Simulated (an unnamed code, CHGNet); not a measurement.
2H WSe2: properties by level of theory

Reference values: lattice constant a 3.282 Å (measured, 300 K, not corrected to a static lattice; as tabulated in arXiv:1605.07067); lattice parameter c 12.96 Å (measured, 300 K, not corrected to a static lattice; as tabulated in arXiv:1605.07067).

```csv
level (code),lattice constant a (Å),c axis length (Å)
CHGNet 0.3.0,3.321,18.012
PBE+SOC (unnamed code),3.320,15.092
rVV10 (unnamed code),___,13.179
r²SCAN-D4 (unnamed code),3.303,___
HSE06 (unnamed code),___,___
PBE0-D4 (unnamed code),___,___
```

Problem. Fill in the missing entries.

Solution. 
- rVV10 (unnamed code), lattice constant a (Å): 3.351
- r²SCAN-D4 (unnamed code), c axis length (Å): 13.222
- HSE06 (unnamed code), lattice constant a (Å): 3.287
- HSE06 (unnamed code), c axis length (Å): 14.658
- PBE0-D4 (unnamed code), lattice constant a (Å): 3.249
- PBE0-D4 (unnamed code), c axis length (Å): 12.780

Differences from the reference values (errors of the level alone only where the reference is corrected to a static lattice):

| level | lattice constant a (%) | lattice parameter c (%) |
|---|---|---|
| CHGNet 0.3.0 | +1.19 | +39 |
| PBE+SOC | +1.16 | +16.5 |
| rVV10 | +2.10 | +1.69 |
| r²SCAN-D4 | +0.64 | +2.02 |
| HSE06 | +0.15 | +13.1 |
| PBE0-D4 | -1.01 | -1.39 |

Nearest: lattice constant a, not ranked (reference at room or unstated temperature); lattice parameter c, not ranked (reference at room or unstated temperature). Values with a doubt, or to which a potential was fitted, aren't ranked.

Machine-learned potentials (CHGNet 0.3.0) are trained on DFT data: a solid inside that data is no test of them.

Caveats: for a layered or molecular solid the relaxed cell lies over 5 % above the published volume, where the minimum can be shallow (CHGNet 0.3.0, PBE+SOC, rVV10, HSE06); the cell comes from a level without a dispersion term, which matters for the spacing of layers, chains or molecules (PBE+SOC, HSE06); the layers drifted far apart in the relaxation, so c shows roughly where it stopped and not a well-defined layer spacing (CHGNet 0.3.0); the cell moved over 20 % in volume from its start (CHGNet 0.3.0). The unnamed code's density-functional and Hartree–Fock values are scalar-relativistic unless marked +SOC, with PAW data made under PBE.

The crystal itself was run without spin with rVV10, r²SCAN-D4, HSE06; a magnetic state was not tried in these runs.

Differences are worked out from the printed values.

Computed values are for the static lattice.
